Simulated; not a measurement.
With DFT-PBE with PAW potentials, Li2Se in the anti-fluorite structure (Fm-3m) relaxes to a = 6.006 Å. Li has 4 nearest neighbours from 2.60 Å (tetrahedral); Se has 8 nearest neighbours from 2.60 Å (cubic). Against the elements it lies at -122 kJ/mol of atoms, with no fitted shifts.

The Kohn–Sham gap is 2.98 eV (indirect). The valence maximum lies at Γ and the conduction minimum at X (3 equivalent valleys). HSE06 on the same cell gives 3.82 eV. Gap from PBE with spin–orbit coupling: 2.85 eV. Electrons at the band edge weigh 0.32, 0.32, 0.63 mₑ (principal values).

An equation-of-state fit gives a bulk modulus of 33.7 GPa. Bader charges are Li +0.86, Se -1.72 e.

Measured, for comparison: a (Å) 6.002 [temperature not stated; as given in Syrotyuk, Shved, Condensed Matter Physics (2015), arXiv:1510.06546] against 6.006; ΔH_f (eV/atom) -1.45 [room temperature; 298 K; as given in Yubo Zhang, Daniil A. Kitchaev, Julia Yang et al., npj Computational Materials (2018), doi:10.1038/s41524-018-0065-z] against -1.27. The calculation is for a static lattice.

The PBE relaxation kept the symmetry of its start. The references are the lowest solids computed at this level, not always the standard phases. Spin–orbit coupling is left out wherever it is not named.

Potentials: the later of the program's two PAW sets.
